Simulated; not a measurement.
Results of RPBE (plane waves, PAW) for black phosphorus.

Run with plane-wave cutoff 520 eV, 10×10×8 k mesh (along the axes of the cell as run), Fermi–Dirac smearing 0.01 eV, scalar-relativistic PAW data made under PBE.

Properties against volume:

Shape and atoms are relaxed at each volume.

```
V (Å³/atom)  P (GPa)  direct gap at Γ (eV)  smallest gap on the k mesh (eV)  c (Å)
-----------  -------  --------------------  -------------------------------  -----
28.103          0.07                 1.263                            0.843  4.750
28.689          0.03                 1.241                            0.862  4.754
29.274          0.00                 1.222                            0.878  4.759
29.860         -0.02                 1.204                            0.893  4.764
30.445         -0.04                 1.188                            0.906  4.766
```

The fundamental gap (0.88 eV at the equilibrium volume, with added k points) lies elsewhere than Γ–Γ.

Measured, for comparison: band gap 0.35 eV (temperature not stated, no zero-point or thermal correction; as tabulated in Das et al. (2018), arXiv:1807.05623).

Note: RPBE has no dispersion term and barely binds the layers, so the relaxed cell (29.27 Å³/atom) is far larger than the real crystal (about 19.0 Å³/atom). All rows are for layers pulled well apart, and their gaps are not those of bulk black phosphorus at its real spacing. The difference from the measured gap therefore comes largely from the geometry and doesn't show how RPBE does for the gap of the real crystal.

The program is a quantum-chemistry and plane-wave code.
